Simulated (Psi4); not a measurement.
**CH2S (SMILES C=S): PBE0/def2-TZVPP**

Aim: the energy change on altering one bond length of CH2S at PBE0/def2-TZVPP, from 2 runs. Input form: a Python script.

The calculation is run with Psi4 1.11.

2 further runs of the same task are left out: 2 set aside as unsound or not needed.

**What was measured.**

NIST CCCBDB quotes, for the gas: dipole moment 1.65 D.

The results are compared with them further down.

## (1) The molecule

CH2S has 4 atoms, charge 0, and is taken as a singlet. SMILES: `C=S`. Geometry: relaxed at PBE0-D4/def2-TZVP.

Bond lengths: C1–S2 1.599 Å, C1–H3 1.090 Å, C1–H4 1.090 Å. Angles: S2–C1–H3 122.2°, S2–C1–H4 122.2°, H3–C1–H4 115.6°.

## (2) A single-point energy at PBE0/def2-TZVPP

The input, job.py:

```python
import psi4

psi4.set_memory('2200 MB')
psi4.set_num_threads(1)
psi4.set_output_file('ch2s.out', False)

mol = psi4.geometry("""
0 1
C     -0.096100    -0.033540    -0.040190
S      1.308390     0.456540     0.547110
H     -0.972060    -0.177290     0.593080
H     -0.240220    -0.245710    -1.100000
symmetry c1
no_reorient
no_com
""")

options = {'puream': True, 'e_convergence': 1e-09, 'd_convergence': 1e-08, 'scf_type': 'pk', 'dft_radial_points': 99, 'dft_spherical_points': 590}
psi4.set_options(options)

energy_value, wavefunction = psi4.energy('pbe0/def2-TZVPP', molecule=mol, return_wfn=True)
print('E =', round(energy_value, 9))
```

The run is started by

```
$ python job.py
```

ch2s.out:

```text
[...]
  Running in c1 symmetry.
[...]
  Nuclear repulsion =   45.028301881015267
[...]
  Multiplicity = 1
[...]
  Nalpha       = 12
  Nbeta        = 12
[...]
    Number of basis functions: 101
[...]
   @RKS iter   1:  -437.13327683159002   -1.99888e-01   6.02024e-03 DIIS/ADIIS
[...]
   @RKS iter  10:  -437.29810967929001   -1.27329e-11   1.17650e-09 DIIS
[...]
    Orbital Energies [Eh]
    ---------------------
    Doubly Occupied:
       1A    -89.023354     2A    -10.297211     3A     -8.003106
       4A     -5.939696     5A     -5.937423     6A     -5.930075
       7A     -0.825673     8A     -0.620939     9A     -0.481363
      10A     -0.412512    11A     -0.338118    12A     -0.245785
[...]
  @RKS Final Energy:  -437.29810967929001
   => Energetics <=
    Nuclear Repulsion Energy =             45.0283018810152669
    One-Electron Energy =                -691.5988201823763575
    Two-Electron Energy =                 233.1802972500541387
    DFT Exchange-Correlation Energy =     -23.9078886279830911
    Empirical Dispersion Energy =           0.0000000000000000
    VV10 Nonlocal Energy =                  0.0000000000000000
    Total Energy =                       -437.2981096792900075
[...]
 Multipole Moments:
 ------------------------------------------------------------------------------------
     Multipole            Electronic (a.u.)      Nuclear  (a.u.)        Total (a.u.)
 ------------------------------------------------------------------------------------
 L = 1.  Multiply by 2.5417464519 to convert [e a0] to [Debye]
 Dipole X            :        -36.7764786           36.1794870           -0.5969916
 Dipole Y            :        -12.8324331           12.6241264           -0.2083067
 Dipole Z            :        -15.3782170           15.1285804           -0.2496366
 Magnitude           :                                                    0.6797861
[...]
```

The script printed:

```text
E = -437.298109679
```

Wall time 18 s (1 thread of Intel Xeon at 2.50GHz (Skylake/Cascade Lake), shared host); peak memory 0.99 GiB.

## (3) The distorted shape: energy and forces at PBE0/def2-TZVPP

The input, run.py:

```python
import psi4

psi4.set_memory('2200 MB')
psi4.set_num_threads(1)
psi4.core.set_output_file('run.log', False)

molecule = psi4.geometry("""
0 1
C
S 1 1.599279
H 1 1.090413 2 122.18204
H 1 1.254 3 115.6351 2 -179.99877
units angstrom
symmetry c1
no_reorient
no_com
""")

options = {'basis': 'def2-TZVPP', 'puream': True, 'e_convergence': 1e-09, 'd_convergence': 1e-08, 'scf_type': 'pk', 'dft_radial_points': 99, 'dft_spherical_points': 590}
psi4.set_options(options)

energy_value = psi4.gradient('pbe0')
print('gradient / Eh bohr^-1')
print(energy_value.np.round(6))
```

The run is started by

```
$ python run.py
```

run.log:

```text
[...]
  Running in c1 symmetry.
[...]
  Nuclear repulsion =   44.433904508557362
[...]
  Multiplicity = 1
[...]
  Nalpha       = 12
  Nbeta        = 12
[...]
    Number of basis functions: 101
[...]
   @RKS iter   1:  -437.14201824648438   -2.48240e-01   5.65995e-03 DIIS/ADIIS
[...]
   @RKS iter  11:  -437.28589311872770   -1.70530e-12   9.38372e-10 DIIS
[...]
    Orbital Energies [Eh]
    ---------------------
    Doubly Occupied:
       1A    -89.025366     2A    -10.312285     3A     -8.005041
       4A     -5.941491     5A     -5.939395     6A     -5.932123
       7A     -0.822715     8A     -0.608637     9A     -0.462914
      10A     -0.410776    11A     -0.338745    12A     -0.246375
[...]
  @RKS Final Energy:  -437.28589311872770
   => Energetics <=
    Nuclear Repulsion Energy =             44.4339045085573616
    One-Electron Energy =                -690.4321419895791223
    Two-Electron Energy =                 232.5803701899403109
    DFT Exchange-Correlation Energy =     -23.8680258276463100
    Empirical Dispersion Energy =           0.0000000000000000
    VV10 Nonlocal Energy =                  0.0000000000000000
    Total Energy =                       -437.2858931187277562
[...]
 Multipole Moments:
 ------------------------------------------------------------------------------------
     Multipole            Electronic (a.u.)      Nuclear  (a.u.)        Total (a.u.)
 ------------------------------------------------------------------------------------
 L = 1.  Multiply by 2.5417464519 to convert [e a0] to [Debye]
 Dipole X            :         -0.0000159            0.0000217            0.0000058
 Dipole Y            :          0.1505778           -0.1240183            0.0265595
 Dipole Z            :          2.5580743           -3.1903873           -0.6323130
 Magnitude           :                                                    0.6328706
[...]
  -Total Gradient:
     Atom            X                  Y                   Z
    ------   -----------------  -----------------  -----------------
       1       -0.000002793886     0.054192577749     0.028634465995
       2        0.000000432239     0.000785276754     0.004131184885
       3        0.000000556956     0.002744527494     0.001732153693
       4        0.000001804590    -0.057721181857    -0.034497961664
[...]
```

On the terminal:

```text
gradient / Eh bohr^-1
[[-3.0000e-06  5.4193e-02  2.8634e-02]
 [ 0.0000e+00  7.8500e-04  4.1310e-03]
 [ 1.0000e-06  2.7450e-03  1.7320e-03]
 [ 2.0000e-06 -5.7721e-02 -3.4498e-02]]
```

Wall time 37 s (1 thread of Intel Xeon at 2.50GHz (Skylake/Cascade Lake), shared host); peak memory 0.99 GiB.

## (4) Results

At PBE0/def2-TZVPP:

| quantity | value |
| --- | --- |
| first shape: total energy | -437.29811 Eh |
| first shape: dipole moment | 1.73 D |
| first shape: HOMO energy | -6.69 eV |
| first shape: LUMO energy | -2.53 eV |
| first shape: HOMO–LUMO gap | 4.16 eV |
| distorted shape: total energy | -437.28589 Eh |
| distorted shape: dipole moment | 1.61 D |
| distorted shape: HOMO energy | -6.70 eV |
| distorted shape: LUMO energy | -2.53 eV |
| distorted shape: HOMO–LUMO gap | 4.17 eV |
| distorted shape: largest force on an atom | 3.458 eV/Å |
| energy change with the C1–H4 bond stretched from 1.090 to 1.254 Å | 0.332 eV |

**Reading.** With the C1–H4 bond stretched from 1.090 to 1.254 Å the energy rises by 0.33 eV (32.1 kJ/mol). The measured dipole moment is 1.65 D (NIST CCCBDB); the computed value is 0.08 D (5 %) too high.
